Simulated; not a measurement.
# C₂H₄ClN: a spread of methods and bases, part 2 of 2

Gaussian basis; the settings change from run to run. Earlier steps stand in the parts before.

## Step 7: B2GP-PLYP/aug-pcseg-2

Set apart from the defaults: density fitting with def2-universal-jkfit, the search for lower states set to light.

File in.yaml:

```yaml
crystal:
  periodic: [false, false, false]
  atoms:
    - {symbol: N, position_ang: [-0.661438, 1.516557, -0.216376]}
    - {symbol: C, position_ang: [0.076246, 0.694530, 0.382176]}
    - {symbol: C, position_ang: [0.320548, -0.753060, 0.069083]}
    - {symbol: Cl, position_ang: [-0.573693, -1.333725, -1.342706]}
    - {symbol: H, position_ang: [-1.123017, 1.065097, -1.011072]}
    - {symbol: H, position_ang: [0.636477, 1.039435, 1.258380]}
    - {symbol: H, position_ang: [0.033010, -1.369618, 0.923447]}
    - {symbol: H, position_ang: [1.383965, -0.916218, -0.118733]}
basis:
  gaussian: {orbitals: aug-pcseg-2, fitting: {mean_field: def2-universal-jkfit}}
hamiltonian: {xc: {name: B2GP-PLYP}}
scf: {lower_state_search: light}
output: {forces: true}
```

The run is started by

```bash
$ dft run in.yaml --threads 2 --pin off --events-out ev --progress --plain --max-ram 4352MiB
```

Log (excerpt; [...] marks lines left out):

```text
Functional definition: B2GP-PLYP
  name "B2GP-PLYP"
  cite "Karton, Tarnopolsky, Lamère, Schatz & Martin, J. Phys. Chem. A 112, 12868 (2008) doi:10.1021/jp801805p"
  cite "Becke, Phys. Rev. A 38, 3098 (1988) doi:10.1103/PhysRevA.38.3098"
  cite "Lee, Yang & Parr, Phys. Rev. B 37, 785 (1988) doi:10.1103/PhysRevB.37.785"
[...]
427 factors; integrals over basis functions are off by at most 1.0e0 eV
[...]
mean field -16136.36890786 eV, -593.0006197400 hartree, gradient 5.5e-6 eV, S^2 0.000000; 0 other end points of the search recorded, 0 dependent functions left out
8 core orbitals not correlated: weight in the atoms' cores, before any rotation towards them, 1.000 or more for the frozen orbitals, at most 0.000 for the correlated occupied ones
reference -16136.36904146 eV, -593.0006246500 hartree; 12, 12 occupied and 260, 260 virtual orbitals, 427 factors
second order -22.59701735 eV of doubles, -0.00000000 eV of singles
[...]
Total energy: -16144.50396771 eV, -593.2995776756 hartree
Atom 0 at    -0.661438     1.516557    -0.216376 Å, force    -0.294954     0.112230    -0.333516 eV/Å
Atom 1 at     0.076246     0.694530     0.382176 Å, force     0.324339    -0.070485     0.389748 eV/Å
Atom 2 at     0.320548    -0.753060     0.069083 Å, force     0.255378    -0.162649     0.260471 eV/Å
Atom 3 at    -0.573693    -1.333725    -1.342706 Å, force    -0.097917    -0.082001    -0.162619 eV/Å
Atom 4 at    -1.123017     1.065097    -1.011072 Å, force     0.075721     0.119132     0.149982 eV/Å
Atom 5 at     0.636477     1.039435     1.258380 Å, force    -0.115120    -0.068196    -0.178865 eV/Å
Atom 6 at     0.033010    -1.369618     0.923447 Å, force     0.052549     0.118395    -0.160023 eV/Å
Atom 7 at     1.383965    -0.916218    -0.118733 Å, force    -0.199996     0.033576     0.034822 eV/Å
Dipole moment:     0.309732    -0.350412     0.249041 e Å
```

Run time: 19 s. Hardware: 2 threads of Arm Neoverse V1, shared host; peak memory 0.67 GiB.

Largest force 0.512 eV/Å, dipole 2.54 D.

## Step 8: HSE06/6-31G*

This run has multiplicity 3, atoms shaken by 0.15 Å, high accuracy.

File in.yaml:

```yaml
crystal:
  periodic: [false, false, false]
  atoms:
    - {symbol: N, position_ang: [-0.523070, 1.531788, -0.224460]}
    - {symbol: C, position_ang: [0.029836, 0.575981, 0.454351]}
    - {symbol: C, position_ang: [0.415195, -0.872756, -0.331356]}
    - {symbol: Cl, position_ang: [-0.583040, -1.377677, -1.386142]}
    - {symbol: H, position_ang: [-1.083597, 1.156401, -1.101600]}
    - {symbol: H, position_ang: [0.964358, 1.017123, 1.452974]}
    - {symbol: H, position_ang: [0.145512, -1.290622, 0.780301]}
    - {symbol: H, position_ang: [1.517280, -0.930821, 0.044477]}
basis:
  gaussian: {orbitals: "6-31G*"}
magnetization: {spin_polarized: true, initial_magnetization: 2}
hamiltonian: {xc: {name: HSE06}}
accuracy: high
output: {forces: true}
```

Same command.

Log (excerpt; [...] marks lines left out):

```text
Functional definition: HSE06
  name "HSE06"
  cite "Heyd, Scuseria & Ernzerhof, J. Chem. Phys. 118, 8207 (2003) doi:10.1063/1.1564060"
  cite "Krukau, Vydrov, Izmaylov & Scuseria, J. Chem. Phys. 125, 224106 (2006) doi:10.1063/1.2404663"
  cite "Heyd & Scuseria, J. Chem. Phys. 120, 7274 (2004) doi:10.1063/1.1668634"
  cite "Ernzerhof & Perdew, J. Chem. Phys. 109, 3313 (1998) doi:10.1063/1.476928"
  cite "Perdew, Burke & Ernzerhof, Phys. Rev. Lett. 77, 3865 (1996) doi:10.1103/PhysRevLett.77.3865"
  parent pbe
[...]
  # The whole range is PBE's own exchange, as in plane waves. The composition of these papers is wPBEh.
[...]
1639 factors; integrals over basis functions are off by at most 4.1e-9 eV
91 factors; integrals over basis functions are off by at most 2.2e-9 eV
[...]
mean field -16133.97286102 eV, -592.9125666430 hartree, gradient 9.9e-8 eV, S^2 2.007023; 2 other end points of the search recorded, 0 dependent functions left out
[...]
reference -16133.97286342 eV, -592.9125667310 hartree; 21, 19 occupied and 51, 53 virtual orbitals, 1639 factors
Total energy: -16133.97286342 eV, -592.9125667310 hartree
Atom 0 at    -0.523070     1.531788    -0.224460 Å, force    -1.374232     0.318742    -5.378040 eV/Å
Atom 1 at     0.029836     0.575981     0.454351 Å, force     2.399149    -1.164438     5.118418 eV/Å
Atom 2 at     0.415195    -0.872756    -0.331356 Å, force     5.509404     3.739689    12.182653 eV/Å
Atom 3 at    -0.583040    -1.377677    -1.386142 Å, force    -3.677244    -2.676519    -5.903757 eV/Å
Atom 4 at    -1.083597     1.156401    -1.101600 Å, force     0.510469     1.638163     2.551406 eV/Å
Atom 5 at     0.964358     1.017123     1.452974 Å, force    -2.292482    -1.516564    -3.065393 eV/Å
Atom 6 at     0.145512    -1.290622     0.780301 Å, force    -0.219442     0.209161    -2.314804 eV/Å
Atom 7 at     1.517280    -0.930821     0.044477 Å, force    -0.855623    -0.548235    -3.190483 eV/Å
Dipole moment:     0.049254    -0.354435    -0.103610 e Å
```

It took 7.5 s on 2 threads of Arm Neoverse V1, shared host; peak memory 0.32 GiB.

Largest force 13.884 eV/Å, dipole 1.79 D, ⟨S²⟩ 2.007.

## Step 9: RPBE/def2-mTZVPP

Set apart from the defaults: atoms shaken by 0.08 Å, a point charge of 2.00 e beside it, relativity set to scalar.

File in.yaml:

```yaml
crystal:
  periodic: [false, false, false]
  atoms:
    - {symbol: N, position_ang: [-0.760462, 1.453621, -0.308900]}
    - {symbol: C, position_ang: [0.024463, 0.795616, 0.361327]}
    - {symbol: C, position_ang: [0.231114, -0.739771, -0.020463]}
    - {symbol: Cl, position_ang: [-0.659628, -1.387115, -1.220605]}
    - {symbol: H, position_ang: [-1.095601, 1.020490, -1.006146]}
    - {symbol: H, position_ang: [0.756548, 1.023493, 1.349072]}
    - {symbol: H, position_ang: [0.050628, -1.469327, 0.964447]}
    - {symbol: H, position_ang: [1.466416, -0.992657, -0.244142]}
basis:
  gaussian: {orbitals: def2-mTZVPP, point_charges: [{charge: 2.00, position_ang: [5.976, -0.522, 0.451]}]}
hamiltonian: {xc: {name: RPBE}, pseudopotentials: {relativity: scalar}}
```

Same command.

Log:

```text
Functional definition: RPBE
  name "RPBE"
  cite "Hammer, Hansen & Nørskov, Phys. Rev. B 59, 7413 (1999) doi:10.1103/PhysRevB.59.7413"
  cite "Perdew, Burke & Ernzerhof, Phys. Rev. Lett. 77, 3865 (1996) doi:10.1103/PhysRevLett.77.3865"
  parameter kappa = 0.804
  parameter beta = 0.06672455060314922
  exchange = rpbe_x(kappa = kappa, mu = beta*pi^2/3)
  correlation = pbe_c(beta = beta)
1016 factors; their error is unknown
mean field evaluation 1: about -16175.6106 eV, gradient 6.6e1 eV
mean field evaluation 2: about -16146.1215 eV, gradient 1.2e2 eV
mean field evaluation 4: about -16184.2200 eV, gradient 2.0e1 eV
mean field evaluation 8: about -16185.1033 eV, gradient 1.5e-1 eV
mean field evaluation 16: about -16185.0839 eV, gradient 4.5e-4 eV
mean field -16185.08386373 eV, -594.7908613481 hartree, gradient 3.0e-5 eV, S^2 0.000000; 0 other end points of the search recorded, 0 dependent functions left out
reference -16185.08389325 eV, -594.7908624331 hartree; 20, 20 occupied and 89, 89 virtual orbitals, 1016 factors
Total energy: -16185.08389325 eV, -594.7908624331 hartree
Relativity: scalar
```

Run time: 1.2 s. Hardware: 2 threads of Arm Neoverse V1, shared host.

## Step 10: revPBE/6-31G

Set apart from the defaults: charge -1, multiplicity 2, restricted open-shell orbitals, coordinates scaled by 1.05, finite nuclei, D3(BJ) dispersion.

File in.yaml:

```yaml
crystal:
  periodic: [false, false, false]
  atoms:
    - {symbol: N, position_ang: [-0.694510, 1.592385, -0.227195]}
    - {symbol: C, position_ang: [0.080059, 0.729257, 0.401284]}
    - {symbol: C, position_ang: [0.336576, -0.790713, 0.072538]}
    - {symbol: Cl, position_ang: [-0.602377, -1.400411, -1.409841]}
    - {symbol: H, position_ang: [-1.179167, 1.118351, -1.061625]}
    - {symbol: H, position_ang: [0.668301, 1.091407, 1.321299]}
    - {symbol: H, position_ang: [0.034661, -1.438099, 0.969619]}
    - {symbol: H, position_ang: [1.453163, -0.962029, -0.124669]}
basis:
  gaussian: {orbitals: 6-31G, nuclear_model: gaussian}
total_charge: -1
magnetization: {spin_polarized: false, initial_magnetization: 1}
hamiltonian: {xc: {name: revPBE}, dispersion: d3bj}
```

Launched as before.

Log (excerpt; [...] marks lines left out):

```text
Functional definition: revPBE
  name "revPBE"
  cite "Zhang & Yang, Phys. Rev. Lett. 80, 890 (1998) doi:10.1103/PhysRevLett.80.890"
  cite "Perdew, Burke & Ernzerhof, Phys. Rev. Lett. 77, 3865 (1996) doi:10.1103/PhysRevLett.77.3865"
[...]
655 factors; integrals over basis functions are off by at most 2.3e-4 eV
[...]
mean field -16143.99418951 eV, -593.2808436721 hartree, gradient 2.9e-5 eV, S^2 0.750000; 4 other end points of the search recorded, 0 dependent functions left out
reference -16143.99422255 eV, -593.2808448864 hartree; 21, 20 occupied and 27, 28 virtual orbitals, 655 factors
Total energy: -16144.40057334 eV, -593.2957780026 hartree
```

Wall time 3.1 s (2 threads of Arm Neoverse V1, shared host).

## Step 11: All runs side by side

```
                level  charge  multiplicity              geometry  functions  energy (eV)     time
   r2SCAN/def2-mTZVPP       0             1               relaxed        109   -16149.753    2.4 s
          B3LYP/6-31G       0             1               relaxed         48   -16149.651    0.7 s
      wB97M-V/pcseg-2       1             2               relaxed        180   -16140.369  2.4 min
    BLYP/x2c-TZVPPall       0             1               relaxed        191   -16192.066    3.2 s
    revPBE/def2-TZVPD       0             3               relaxed        193   -16145.675     16 s
B2GP-PLYP/aug-pcseg-2       0             1               relaxed        280   -16144.504     19 s
         HSE06/6-31G*       0             3                shaken         72   -16133.973    7.5 s
     RPBE/def2-mTZVPP       0             1  shaken, point charge        109   -16185.084    1.2 s
         revPBE/6-31G      -1             2                scaled         48   -16144.401    3.1 s
```

## Step 12: Results

This closing draws on all 2 parts.

```
                                         quantity                     value
                                             runs                         9
                                         quickest        B3LYP/6-31G, 0.7 s
                                          slowest  wB97M-V/pcseg-2, 2.4 min
spread of total energies, same state and geometry                   47.6 eV
                  dipole, same state and geometry            2.41 to 2.60 D
```

In words: wB97M-V/pcseg-2 took 204 times as long as B3LYP/6-31G. The jobs differ in tasks and options as well as level. The totals spread over 48 eV; they can't be compared across methods or bases. Some of these runs are scalar-relativistic and others not, which shifts the totals of all-electron atoms past neon by eV; core potentials, where a basis has them, take the core out of the total altogether. At the PBE0-D4/def2-TZVP geometry and in the same state, runs without warnings or point charges leave forces up to 2.19 eV/Å (B3LYP/6-31G). At that geometry and state the dipole changes by 8 % between the lowest and highest value.
